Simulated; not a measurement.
## Property card for Yb

Yb (fcc (Cu type), Fm-3m), a = b = c = 4.915 Å, α = β = γ = 90.00°; the cell used has 1 atom.

Space group Fm-3m (No. 225), fcc (Cu type); conventional cell a = b = c = 4.915 Å, α = β = γ = 90.00°.

Method: LDA (plane waves, PAW). The cell and atoms are relaxed at this level. Other levels are named where they apply.

### Cell and energy

- Volume per atom = 29.68 Å³
- Density = 9.68 g/cm³

### Electronic structure

Electronic character: metallic (no gap)
Density of states at the Fermi level: 1.1 states/eV per atom (mean over ±0.08 eV)

### Magnetism

* **Magnetic order**: non-magnetic (starting moments vanished)

### Mechanics

- Bulk modulus (Birch–Murnaghan fit): 24.2 GPa
- Pressure derivative B′: 3.4
- Elastic constants (relaxed ions, GPa): C11 = 27.8, C12 = 22.7, C44 = 27.2
- Mechanical stability: stable (all eigenvalues of C positive)

Measured values beside these (the calculation is for a static lattice, so differences also hold thermal and zero-point effects unless the basis says static lattice):

| quantity | measured | LDA | basis and source |
|---|---|---|---|
| B₀ (GPa) | 16.3 | 24.2 | temperature not stated; as given in doi:10.1007/BF02743909 (ytterbium under pressure), abstract |

Symmetry was held in the LDA relaxation. The workflow began spin-polarised and lost its moments. The volume lies over 15 % below that of the usual cell of this phase: another minimum, or an error of the functional. The 4f shell is in the valence. No Hubbard U is applied. As this level gives no gap, shear constants depend on the k-mesh and smearing (Fermi–Dirac, 0.1 eV here). Spin–orbit coupling is left out wherever it is not named.

Potentials: the later of the program's two PAW sets.
